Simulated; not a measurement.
# H₃O (doublet): correlated methods under varied settings at distance O1–H3 along a hydrogen transfer = 1.234 Å

What do other methods and options give for H₃O (doublet) at this geometry, and how long do they take?

Program: an electronic-structure code, Gaussian basis. Level of theory: the settings change from run to run. These are calculated values, not measurements.

4 further runs of the same task are left out: 4 that didn't finish.

## (1) The geometry

The geometry derives from fragments relaxed apart (PBE0/def2-TZVP) and kept rigid, so it is no stationary point. A hydrogen atom is moved between rigid fragments.

4 atoms, charge 0, spin multiplicity 2.

Atoms are counted from 1 here; the program's logs count them from 0.

Bond lengths: O1–H2 0.960 Å, O1–H3 1.234 Å. Angles: H2–O1–H3 105.1°.

## (2) BCCD on ROHF/6-31G

in.yaml

```yaml
crystal:
  periodic: [false, false, false]
  atoms:
    - {symbol: O, position_ang: [-0.167892, -0.049094, 0.000000]}
    - {symbol: H, position_ang: [-0.417202, 0.877481, 0.000000]}
    - {symbol: H, position_ang: [1.066108, -0.049094, 0.000000]}
    - {symbol: H, position_ang: [2.016108, -0.049094, 0.000000]}
basis:
  gaussian: {orbitals: 6-31G, fitting: {mean_field: def2-universal-jkfit}}
magnetization: {spin_polarized: false, initial_magnetization: 1}
correlation: {method: bccd, electrons: valence}
scf: {omitted_lower_state_checks: [cluster_reference]}
```

The run is started by

```console
> dft run in.yaml --threads 1 --pin off --events-out ev --progress --plain --max-ram 2393MiB
```

The log of the run, cut to the lines that bear on the results:

```text
Functional definition: HF
  name "HF"
  cite "Fock, Z. Phys. 61, 126 (1930) doi:10.1007/BF01340294"
  parent pbe
[...]
131 factors; integrals over basis functions are off by at most 6.8e-2 eV
[...]
mean field -2079.77272692 eV, -76.4302379937 hartree, gradient 1.2e-6 eV, S^2 0.750000; 6 other end points of the search recorded, 0 dependent functions left out
1 core orbitals not correlated: weight in the atoms' cores, before any rotation towards them, 1.000 or more for the frozen orbitals, at most 0.000 for the correlated occupied ones
reference -2079.77272692 eV, -76.4302379937 hartree; 5, 4 occupied and 9, 10 virtual orbitals, 131 factors
second order -3.56906745 eV of doubles, -0.17492790 eV of singles
cycle   1  -3.98051678 eV  change   -2.3e-1 eV  update   7.3e-2
[...]
cycle  12  -4.23147597 eV  change    3.0e-6 eV  update   3.8e-6
Total energy: -2084.00420289 eV, -76.5857418673 hartree
Checks for a lower state left out: cluster_reference
```

It took 0.33 s on 1 thread of Arm Neoverse V1, shared host.

From the report: correlation -4.2315 eV; largest double amplitude 0.08.

## (3) BCCD(T)/aug-cc-pVDZ

in.yaml, as its differences from that of step 2:

```diff
@@ -8,5 +8,5 @@
 basis:
-  gaussian: {orbitals: 6-31G, fitting: {mean_field: def2-universal-jkfit}}
+  gaussian: {orbitals: aug-cc-pVDZ}
 magnetization: {spin_polarized: false, initial_magnetization: 1}
-correlation: {method: bccd, electrons: valence}
-scf: {omitted_lower_state_checks: [cluster_reference]}
+hamiltonian: {xc: {name: r2SCAN}}
+correlation: {method: bccd_t, electrons: valence}
```

Same command.

The log of the run, cut to the lines that bear on the results:

```text
Functional definition: r2SCAN
  name "r2SCAN"
  cite "Furness, Kaplan, Ning, Perdew & Sun, J. Phys. Chem. Lett. 11, 8208 (2020) doi:10.1021/acs.jpclett.0c02405"
  cite "Furness, Kaplan, Ning, Perdew & Sun, J. Phys. Chem. Lett. 11, 9248 (2020) doi:10.1021/acs.jpclett.0c03077"
  parent r2scan
[...]
470 factors; integrals over basis functions are off by at most 1.2e-3 eV
[...]
mean field -2091.98957465 eV, -76.8791988667 hartree, gradient 4.1e-6 eV, S^2 0.750000; 1 other end points of the search recorded, 0 dependent functions left out
1 core orbitals not correlated: weight in the atoms' cores, before any rotation towards them, 1.000 or more for the frozen orbitals, at most 0.000 for the correlated occupied ones
reference -2080.87278321 eV, -76.4706643168 hartree; 5, 4 occupied and 44, 45 virtual orbitals, 470 factors
second order -6.72621678 eV of doubles, -0.33905087 eV of singles
cycle   1  -6.91834118 eV  change    1.5e-1 eV  update   6.8e-2
[...]
cycle  11  -7.15242555 eV  change   -6.4e-6 eV  update   7.4e-6
perturbative correction -0.19664835 eV, -0.0072266936 hartree
Total energy: -2088.22185711 eV, -76.7407378012 hartree
```

Wall time 3.7 s (1 thread of Arm Neoverse V1, shared host).

From the report: correlation -7.3491 eV; largest double amplitude 0.04.

## (4) MRCISD+Q(relaxed)(1,7)/6-31G

in.yaml, as its differences from that of step 3:

```diff
@@ -8,5 +8,6 @@
 basis:
-  gaussian: {orbitals: aug-cc-pVDZ}
+  gaussian: {orbitals: 6-31G}
 magnetization: {spin_polarized: false, initial_magnetization: 1}
-hamiltonian: {xc: {name: r2SCAN}}
-correlation: {method: bccd_t, electrons: valence}
+correlation: {method: fic_mrcisd_q_relaxed, electrons: outside_noble_gas, active_space: {window: {electrons: 1, orbitals: 7}}}
+accuracy: high
+scf: {lower_state_search: full}
```

The command is unchanged.

The log of the run, cut to the lines that bear on the results:

```text
Functional definition: HF
  name "HF"
  cite "Fock, Z. Phys. 61, 126 (1930) doi:10.1007/BF01340294"
  parent pbe
[...]
280 factors; integrals over basis functions are off by at most 4.5e-9 eV
[...]
mean field -2079.77326819 eV, -76.4302578852 hartree, gradient 1.7e-8 eV, S^2 0.750000; 9 other end points of the search recorded, 0 dependent functions left out
reference -2079.77326819 eV, -76.4302578852 hartree; 6, 5 occupied and 9, 10 virtual orbitals, 280 factors
state -2079.77326819 eV, -76.4302578852 hartree
contracted CI cycle   1: correlation 0.00000000 eV, 0.0000000000 hartree, residual 1.81e1 eV
contracted CI cycle   2: correlation -3.62898261 eV, -0.1333626512 hartree, residual 4.14e0 eV
contracted CI cycle   3: correlation -3.93490098 eV, -0.1446049439 hartree, residual 1.34e0 eV
contracted CI cycle   4: correlation -3.96900888 eV, -0.1458583860 hartree, residual 5.46e-1 eV
[...]
contracted CI cycle  10: correlation -3.97689472 eV, -0.1461481852 hartree, residual 1.97e-3 eV
contracted CI cycle  11: correlation -3.97689479 eV, -0.1461481878 hartree, residual 6.87e-4 eV
contracted CI cycle  12: correlation -3.97689480 eV, -0.1461481881 hartree, residual 2.24e-4 eV
contracted CI cycle  13: correlation -3.97689480 eV, -0.1461481881 hartree, residual 6.71e-5 eV
contracted CI cycle  14: correlation -3.97689480 eV, -0.1461481881 hartree, residual 2.18e-5 eV
contracted CI cycle  15: correlation -3.97689480 eV, -0.1461481881 hartree, residual 7.26e-6 eV
contracted CI cycle  16: correlation -3.97689480 eV, -0.1461481881 hartree, residual 2.76e-6 eV
contracted CI cycle  17: correlation -3.97689480 eV, -0.1461481881 hartree, residual 1.13e-6 eV
contracted CI cycle  18: correlation -3.97689480 eV, -0.1461481881 hartree, residual 4.05e-7 eV
state -2079.77326819 eV, -76.4302578852 hartree; corrected -2084.04528466 eV, -76.5872515946 hartree
WARN: 6 active orbitals are nearly empty or full. The corrections depend on them more than the energy does, and are more stable in an active space without them
Total energy: -2084.04528466 eV, -76.5872515946 hartree
```

Wall time 1.2 s (1 thread of Arm Neoverse V1, shared host).

From the report: 6 determinants; active occupations 1.00, 0.00, 0.00, 0.00, 0.00, 0.00, 0.00. The report marks this result as in doubt.

## (5) BCCD(T) on ROHF/def2-SVPD

in.yaml, as its differences from that of step 4:

```diff
@@ -8,6 +8,6 @@
 basis:
-  gaussian: {orbitals: 6-31G}
+  gaussian: {orbitals: def2-SVPD}
 magnetization: {spin_polarized: false, initial_magnetization: 1}
-correlation: {method: fic_mrcisd_q_relaxed, electrons: outside_noble_gas, active_space: {window: {electrons: 1, orbitals: 7}}}
-accuracy: high
+correlation: {method: bccd_t, electrons: valence}
 scf: {lower_state_search: full}
+output: {forces: true}
```

Launched as before.

The log of the run, cut to the lines that bear on the results:

```text
Functional definition: HF
  name "HF"
  cite "Fock, Z. Phys. 61, 126 (1930) doi:10.1007/BF01340294"
  parent pbe
[...]
460 factors; integrals over basis functions are off by at most 1.1e-3 eV
[...]
mean field -2079.17015262 eV, -76.4080937968 hartree, gradient 2.5e-6 eV, S^2 0.750000; 9 other end points of the search recorded, 0 dependent functions left out
[...]
determinant -2079.17015262 eV, -76.4080937968 hartree, with singles and doubles -2086.07097579 eV, -76.6616943704 hartree
determinant -2078.37484733 eV, -76.3788668662 hartree, with singles and doubles -2084.37012320 eV, -76.5991891906 hartree
1 core orbitals not correlated: weight in the atoms' cores, before any rotation towards them, 1.000 or more for the frozen orbitals, at most 0.000 for the correlated occupied ones
reference -2079.17015262 eV, -76.4080937968 hartree; 5, 4 occupied and 41, 42 virtual orbitals, 460 factors
second order -6.32674781 eV of doubles, -0.22452295 eV of singles
cycle   1  -6.86627583 eV  change   -1.9e-1 eV  update   2.0e-2
[...]
cycle  14  -6.87592766 eV  change    4.6e-7 eV  update   3.3e-7
perturbative correction -0.18652548 eV, -0.0068546850 hartree
[...]
Total energy: -2086.23260577 eV, -76.6676341629 hartree
Atom 0 at    -0.167892    -0.049094     0.000000 Å, force     1.502234    -0.986163    -0.000000 eV/Å
Atom 1 at    -0.417202     0.877481     0.000000 Å, force     0.146961     0.799417     0.000000 eV/Å
Atom 2 at     1.066108    -0.049094     0.000000 Å, force    -1.682631     0.076190    -0.000000 eV/Å
Atom 3 at     2.016108    -0.049094     0.000000 Å, force     0.033436     0.110557     0.000000 eV/Å
Dipole moment:     0.175530     0.296045    -0.000000 e Å
```

It took 6 s on 1 thread of Arm Neoverse V1, shared host.

From the report: correlation -7.0625 eV; largest double amplitude 0.05.

## (6) The runs in one table

Where basis and cores are those of an earlier FCI/6-31G run (-2084.0757 eV), and the state is the same kind, the miss against it is given. † marks a result that the program doubts.

| level | correlated | functions | energy (eV) | from FCI (meV) | time |
| --- | --- | --- | --- | --- | --- |
| BCCD on ROHF/6-31G | valence | 15 | -2084.0042 | 71.5 | 0.33 s |
| BCCD(T)/aug-cc-pVDZ (on r2SCAN orbitals) | valence | 50 | -2088.2219 |  | 3.7 s |
| MRCISD+Q(relaxed)(1,7)/6-31G † | outside noble gas | 15 | -2084.0453 | 30.4 | 1.2 s |
| BCCD(T) on ROHF/def2-SVPD | valence | 47 | -2086.2326 |  | 6 s |

## (7) What came out

| quantity | value |
| --- | --- |
| runs | 4 |
| quickest | BCCD on ROHF/6-31G, 0.33 s |
| slowest | BCCD(T) on ROHF/def2-SVPD, 6 s |

What this shows: Total energies in different bases, with other cores or another treatment of relativity can't be set against each other. BCCD(T) on ROHF/def2-SVPD took 18 times as long as BCCD on ROHF/6-31G; the jobs differ in more than the method. Among the correlated runs with a miss given, it spans +30 to +71 meV.
